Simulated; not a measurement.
# The phosphorus atom (quartet): density functionals in def2-SVP, part 2 of 2

Gaussian basis; def2-SVP, all electrons in the functionals, frozen cores in the correlation of double hybrids and RPA. The steps go on from the part before.

## 11. r2SCAN0 (unrestricted)

Contents of in.yaml:

```yaml
crystal:
  periodic: [false, false, false]
  atoms:
    - {symbol: P, position_ang: [0.000000, 0.000000, 0.000000]}
basis:
  gaussian: {orbitals: def2-SVP}
magnetization: {spin_polarized: true, initial_magnetization: 3}
hamiltonian: {xc: {name: r2SCAN0}}
```

Command:

```
> dft run in.yaml --threads 1 --pin off --events-out ev --progress --plain --max-ram 2393MiB
```

What it wrote, cut to the lines that bear on the results:

```text
Functional definition: r2SCAN0
  name "r2SCAN0"
  cite "Bursch, Neugebauer, Ehlert & Grimme, J. Chem. Phys. 156, 134105 (2022) doi:10.1063/5.0086040"
  cite "Furness, Kaplan, Ning, Perdew & Sun, J. Phys. Chem. Lett. 11, 8208 (2020) doi:10.1021/acs.jpclett.0c02405"
  cite "Furness, Kaplan, Ning, Perdew & Sun, J. Phys. Chem. Lett. 11, 9248 (2020) doi:10.1021/acs.jpclett.0c03077"
  parent r2scan
[...]
98 factors; integrals over basis functions are off by at most 6.7e-5 eV
[...]
mean field -9282.49955069 eV, -341.1255665838 hartree, gradient 2.0e-5 eV, S^2 3.750173; 0 other end points of the search recorded, 0 dependent functions left out
reference -9282.49955518 eV, -341.1255667487 hartree; 9, 6 occupied and 9, 12 virtual orbitals, 98 factors
Total energy: -9282.49955518 eV, -341.1255667487 hartree
```

Wall time 0.33 s (1 thread of Intel Xeon 6975P-C, shared host).

From the report: ⟨S²⟩ of the determinant 3.750 (pure quartet: 3.75).

## 12. BHLYP (unrestricted)

in.yaml, as its differences from that of step 11:

```diff
@@ -7,2 +7,2 @@
 magnetization: {spin_polarized: true, initial_magnetization: 3}
-hamiltonian: {xc: {name: r2SCAN0}}
+hamiltonian: {xc: {name: BHLYP}}
```

Launched as before.

What it wrote:

```text
Functional definition: BHLYP
  name "BHLYP"
  cite "Becke, J. Chem. Phys. 98, 1372 (1993) doi:10.1063/1.464304"
  cite "Becke, Phys. Rev. A 38, 3098 (1988) doi:10.1103/PhysRevA.38.3098"
  cite "Lee, Yang & Parr, Phys. Rev. B 37, 785 (1988) doi:10.1103/PhysRevB.37.785"
  parameter a = 0.5
  exchange = (1 - a)*b88_x + a*exact_x
  correlation = lyp_c
98 factors; integrals over basis functions are off by at most 6.7e-5 eV
mean field evaluation 1: about -9283.2715 eV, gradient 1.8e0 eV
mean field evaluation 2: about -9283.2979 eV, gradient 4.1e-1 eV
mean field evaluation 4: about -9283.3050 eV, gradient 4.5e-1 eV
mean field evaluation 8: about -9283.3065 eV, gradient 4.7e-4 eV
mean field -9283.30654572 eV, -341.1552231041 hartree, gradient 2.5e-5 eV, S^2 3.750288; 0 other end points of the search recorded, 0 dependent functions left out
reference -9283.30662622 eV, -341.1552260623 hartree; 9, 6 occupied and 9, 12 virtual orbitals, 98 factors
Total energy: -9283.30662622 eV, -341.1552260623 hartree
```

It took 0.12 s on 1 thread of Intel Xeon 6975P-C, shared host.

From the report: ⟨S²⟩ of the determinant 3.750 (pure quartet: 3.75).

## 13. CAM-B3LYP (unrestricted)

in.yaml, as its differences from that of step 12:

```diff
@@ -7,2 +7,2 @@
 magnetization: {spin_polarized: true, initial_magnetization: 3}
-hamiltonian: {xc: {name: BHLYP}}
+hamiltonian: {xc: {name: CAM-B3LYP}}
```

Same command.

What it wrote, cut to the lines that bear on the results:

```text
Functional definition: CAM-B3LYP
  name "CAM-B3LYP"
  cite "Yanai, Tew & Handy, Chem. Phys. Lett. 393, 51 (2004) doi:10.1016/j.cplett.2004.06.011"
  cite "Iikura, Tsuneda, Yanai & Hirao, J. Chem. Phys. 115, 3540 (2001) doi:10.1063/1.1383587"
  cite "Becke, Phys. Rev. A 38, 3098 (1988) doi:10.1103/PhysRevA.38.3098"
  cite "Lee, Yang & Parr, Phys. Rev. B 37, 785 (1988) doi:10.1103/PhysRevB.37.785"
  cite "Vosko, Wilk & Nusair, Can. J. Phys. 58, 1200 (1980) doi:10.1139/p80-159"
[...]
  # Exact exchange under (alpha + beta erf(omega r))/r, Becke's under what is left of 1/r.
[...]
98 factors; integrals over basis functions are off by at most 6.7e-5 eV
45 factors; integrals over basis functions are off by at most 2.0e-5 eV
[...]
mean field -9283.31896507 eV, -341.1556795066 hartree, gradient 2.5e-5 eV, S^2 3.750095; 0 other end points of the search recorded, 0 dependent functions left out
reference -9283.31902249 eV, -341.1556816170 hartree; 9, 6 occupied and 9, 12 virtual orbitals, 98 factors
Total energy: -9283.31902249 eV, -341.1556816170 hartree
```

Run time: 0.15 s. Hardware: 1 thread of Intel Xeon 6975P-C, shared host.

From the report: ⟨S²⟩ of the determinant 3.750 (pure quartet: 3.75).

## 14. wB97X-V (unrestricted)

in.yaml, as its differences from that of step 13:

```diff
@@ -7,2 +7,2 @@
 magnetization: {spin_polarized: true, initial_magnetization: 3}
-hamiltonian: {xc: {name: CAM-B3LYP}}
+hamiltonian: {xc: {name: wB97X-V}}
```

Launched as before.

What it wrote, cut to the lines that bear on the results:

```text
Functional definition: wB97X-V
  name "wB97X-V"
  cite "Mardirossian & Head-Gordon, Phys. Chem. Chem. Phys. 16, 9904 (2014) doi:10.1039/C3CP54374A"
  cite "Becke, J. Chem. Phys. 107, 8554 (1997) doi:10.1063/1.475007"
  cite "Vydrov & Van Voorhis, J. Chem. Phys. 133, 244103 (2010) doi:10.1063/1.3521275"
[...]
      + integral(e_c_pw_opposite_spin*poly(b97_u_opposite, cos0, cos1)) + vv10(b, c)
98 factors; integrals over basis functions are off by at most 6.7e-5 eV
44 factors; integrals over basis functions are off by at most 8.5e-6 eV
[...]
mean field -9281.47603166 eV, -341.0879529531 hartree, gradient 3.1e-5 eV, S^2 3.750234; 0 other end points of the search recorded, 0 dependent functions left out
reference -9281.47603162 eV, -341.0879529517 hartree; 9, 6 occupied and 9, 12 virtual orbitals, 98 factors
Total energy: -9281.47603162 eV, -341.0879529517 hartree
```

Run time: 0.33 s. Hardware: 1 thread of Intel Xeon 6975P-C, shared host.

From the report: ⟨S²⟩ of the determinant 3.750 (pure quartet: 3.75).

## 15. wB97M-V (unrestricted)

in.yaml, as its differences from that of step 14:

```diff
@@ -7,2 +7,3 @@
 magnetization: {spin_polarized: true, initial_magnetization: 3}
-hamiltonian: {xc: {name: wB97X-V}}
+hamiltonian: {xc: {name: wB97M-V}}
+output: {orbitals: {seedname: orbitals}}
```

Launched as before.

What it wrote, cut to the lines that bear on the results:

```text
Functional definition: wB97M-V
  name "wB97M-V"
  cite "Mardirossian & Head-Gordon, J. Chem. Phys. 144, 214110 (2016) doi:10.1063/1.4952647"
  cite "Becke, J. Chem. Phys. 107, 8554 (1997) doi:10.1063/1.475007"
  cite "Vydrov & Van Voorhis, J. Chem. Phys. 133, 244103 (2010) doi:10.1063/1.3521275"
  # Of w^i u^j: cxij and so on, Table III.
[...]
  gx(w, u) = 1 - cx + cx01*u + cx10*w
  gss(w, u) = css00 + css04*u^4 + css10*w + css20*w^2 + css43*w^4*u^3
  gos(w, u) = cos00 + cos10*w + (cos20 + cos21*u)*w^2 + (cos60 + cos61*u)*w^6
[...]
      + integral(e_c_pw_mod_opposite_spin*gos(b97_w_opposite, b97_u_opposite)) + vv10(b, c)
98 factors; integrals over basis functions are off by at most 6.7e-5 eV
44 factors; integrals over basis functions are off by at most 8.5e-6 eV
[...]
mean field -9282.53762654 eV, -341.1269658455 hartree, gradient 4.4e-5 eV, S^2 3.750071; 0 other end points of the search recorded, 0 dependent functions left out
reference -9282.53764660 eV, -341.1269665825 hartree; 9, 6 occupied and 9, 12 virtual orbitals, 98 factors
Total energy: -9282.53764660 eV, -341.1269665825 hartree
```

Wall time 0.36 s (1 thread of Intel Xeon 6975P-C, shared host).

From the report: ⟨S²⟩ of the determinant 3.750 (pure quartet: 3.75).

## 16. HSE06 (unrestricted)

in.yaml, as its differences from that of step 15:

```diff
@@ -7,3 +7,2 @@
 magnetization: {spin_polarized: true, initial_magnetization: 3}
-hamiltonian: {xc: {name: wB97M-V}}
-output: {orbitals: {seedname: orbitals}}
+hamiltonian: {xc: {name: HSE06}}
```

Same command.

What it wrote, cut to the lines that bear on the results:

```text
Functional definition: HSE06
  name "HSE06"
  cite "Heyd, Scuseria & Ernzerhof, J. Chem. Phys. 118, 8207 (2003) doi:10.1063/1.1564060"
  cite "Krukau, Vydrov, Izmaylov & Scuseria, J. Chem. Phys. 125, 224106 (2006) doi:10.1063/1.2404663"
  cite "Heyd & Scuseria, J. Chem. Phys. 120, 7274 (2004) doi:10.1063/1.1668634"
  cite "Ernzerhof & Perdew, J. Chem. Phys. 109, 3313 (1998) doi:10.1063/1.476928"
  cite "Perdew, Burke & Ernzerhof, Phys. Rev. Lett. 77, 3865 (1996) doi:10.1103/PhysRevLett.77.3865"
  parent pbe
[...]
  # The whole range is PBE's own exchange, as in plane waves. The composition of these papers is wPBEh.
[...]
98 factors; integrals over basis functions are off by at most 6.7e-5 eV
19 factors; integrals over basis functions are off by at most 4.6e-6 eV
[...]
mean field -9279.47934728 eV, -341.0145761554 hartree, gradient 2.6e-6 eV, S^2 3.750076; 0 other end points of the search recorded, 0 dependent functions left out
reference -9279.47936325 eV, -341.0145767425 hartree; 9, 6 occupied and 9, 12 virtual orbitals, 98 factors
Total energy: -9279.47936325 eV, -341.0145767425 hartree
```

It took 0.18 s on 1 thread of Intel Xeon 6975P-C, shared host.

From the report: ⟨S²⟩ of the determinant 3.750 (pure quartet: 3.75).

## 17. B2PLYP (unrestricted)

in.yaml, as its differences from that of step 16:

```diff
@@ -7,2 +7,3 @@
 magnetization: {spin_polarized: true, initial_magnetization: 3}
-hamiltonian: {xc: {name: HSE06}}
+hamiltonian: {xc: {name: B2PLYP}}
+correlation: {electrons: outside_noble_gas}
```

The command is unchanged.

What it wrote, cut to the lines that bear on the results:

```text
Functional definition: B2PLYP
  name "B2PLYP"
  cite "Grimme, J. Chem. Phys. 124, 034108 (2006) doi:10.1063/1.2148954"
  cite "Becke, Phys. Rev. A 38, 3098 (1988) doi:10.1103/PhysRevA.38.3098"
  cite "Lee, Yang & Parr, Phys. Rev. B 37, 785 (1988) doi:10.1103/PhysRevB.37.785"
[...]
98 factors; integrals over basis functions are off by at most 6.7e-5 eV
[...]
mean field -9279.15322555 eV, -341.0025914028 hartree, gradient 2.5e-6 eV, S^2 3.750254; 0 other end points of the search recorded, 0 dependent functions left out
5 core orbitals not correlated: weight in the atoms' cores, before any rotation towards them, 1.000 or more for the frozen orbitals, at most 0.000 for the correlated occupied ones
reference -9279.15330097 eV, -341.0025941745 hartree; 4, 1 occupied and 9, 12 virtual orbitals, 98 factors
second order -2.06746876 eV of doubles, -0.00000000 eV of singles
Total energy: -9279.71151753 eV, -341.0231082549 hartree
```

Run time: 0.12 s. Hardware: 1 thread of Intel Xeon 6975P-C, shared host.

From the report: ⟨S²⟩ of the determinant 3.750 (pure quartet: 3.75).

## 18. PBE-QIDH (unrestricted)

in.yaml, as its differences from that of step 17:

```diff
@@ -7,3 +7,3 @@
 magnetization: {spin_polarized: true, initial_magnetization: 3}
-hamiltonian: {xc: {name: B2PLYP}}
+hamiltonian: {xc: {name: PBE-QIDH}}
 correlation: {electrons: outside_noble_gas}
```

Launched as before.

What it wrote, cut to the lines that bear on the results:

```text
Functional definition: PBE-QIDH
  name "PBE-QIDH"
  cite "Brémond, Sancho-García, Pérez-Jiménez & Adamo, J. Chem. Phys. 141, 031101 (2014) doi:10.1063/1.4890314"
  cite "Perdew, Burke & Ernzerhof, Phys. Rev. Lett. 77, 3865 (1996) doi:10.1103/PhysRevLett.77.3865"
[...]
98 factors; integrals over basis functions are off by at most 6.7e-5 eV
[...]
mean field -9276.53441349 eV, -340.9063518351 hartree, gradient 1.8e-6 eV, S^2 3.750087; 0 other end points of the search recorded, 0 dependent functions left out
5 core orbitals not correlated: weight in the atoms' cores, before any rotation towards them, 1.000 or more for the frozen orbitals, at most 0.000 for the correlated occupied ones
reference -9276.53441834 eV, -340.9063520132 hartree; 4, 1 occupied and 9, 12 virtual orbitals, 98 factors
second order -1.90923416 eV of doubles, -0.00000000 eV of singles
Total energy: -9277.17082973 eV, -340.9297397003 hartree
```

Run time: 0.15 s. Hardware: 1 thread of Intel Xeon 6975P-C, shared host.

From the report: ⟨S²⟩ of the determinant 3.750 (pure quartet: 3.75).

## 19. RPA-PBE

Contents of in.yaml:

```yaml
crystal:
  periodic: [false, false, false]
  atoms:
    - {symbol: P, position_ang: [0.000000, 0.000000, 0.000000]}
basis:
  gaussian: {orbitals: def2-SVP}
magnetization: {spin_polarized: true, initial_magnetization: 3}
hamiltonian: {xc: {name: PBE}}
correlation: {method: rpa, electrons: outside_noble_gas}
```

The command is unchanged.

What it wrote:

```text
Functional definition: PBE
  name "PBE"
  cite "Perdew, Burke & Ernzerhof, Phys. Rev. Lett. 77, 3865 (1996) doi:10.1103/PhysRevLett.77.3865"
  parent pbe
  parameter kappa = 0.804
  parameter beta = 0.06672455060314922
  exchange = pbe_x(kappa = kappa, mu = beta*pi^2/3)
  correlation = pbe_c(beta = beta)
98 factors; integrals over basis functions are off by at most 6.7e-5 eV
mean field evaluation 1: about -9278.7015 eV, gradient 2.5e0 eV
mean field evaluation 2: about -9278.7014 eV, gradient 2.5e0 eV
mean field evaluation 4: about -9278.7535 eV, gradient 3.7e-2 eV
mean field evaluation 8: about -9278.7534 eV, gradient 3.4e-5 eV
mean field -9278.75344268 eV, -340.9878996535 hartree, gradient 5.5e-7 eV, S^2 3.750080; 0 other end points of the search recorded, 0 dependent functions left out
5 core orbitals not correlated: weight in the atoms' cores, before any rotation towards them, 1.000 or more for the frozen orbitals, at most 0.000 for the correlated occupied ones
reference -9268.04263937 eV, -340.5942848920 hartree; 4, 1 occupied and 9, 12 virtual orbitals, 98 factors
Total energy: -9271.40638004 eV, -340.7179000816 hartree
```

It took 0.15 s on 1 thread of Intel Xeon 6975P-C, shared host.

From the report: ⟨S²⟩ of the determinant 3.750 (pure quartet: 3.75).

## 20. Side by side

```tsv
functional	energy (eV)	⟨S²⟩	time
SPW92	-9248.2529	3.750	0.09 s
PBE	-9278.7535	3.750	0.12 s
BLYP	-9283.1016	3.750	0.12 s
revPBE	-9281.4262	3.750	0.12 s
r2SCAN	-9282.5140	3.750	0.33 s
B97M-V	-9280.6115	3.752	0.33 s
PBE0	-9279.6687	3.750	0.12 s
B3LYP	-9283.5991	3.750	0.12 s
r2SCANh	-9282.5078	3.750	0.36 s
r2SCAN0	-9282.4996	3.750	0.33 s
BHLYP	-9283.3066	3.750	0.12 s
CAM-B3LYP	-9283.3190	3.750	0.15 s
wB97X-V	-9281.4760	3.750	0.33 s
wB97M-V	-9282.5376	3.750	0.36 s
HSE06	-9279.4794	3.750	0.18 s
B2PLYP	-9279.7115	3.750	0.12 s
PBE-QIDH	-9277.1708	3.750	0.15 s
RPA-PBE	-9271.4064	3.750	0.15 s
```

Orbital levels of the runs that wrote orbitals: PBE HOMO -6.05, LUMO -3.41 eV; PBE0 HOMO -7.36, LUMO -2.35 eV; wB97M-V HOMO -9.18, LUMO -0.32 eV.

## 21. Outcome

The summary covers parts 1 to 2.

| quantity | value |
| --- | --- |
| spread of total energies | 35.3 eV |
| quickest, slowest | SPW92 0.09 s, r2SCANh 0.36 s |

What this shows: Total energies of different functionals can't be ranked; only differences within one functional count. These atomic energies are the zero for atomisation energies at the same level.
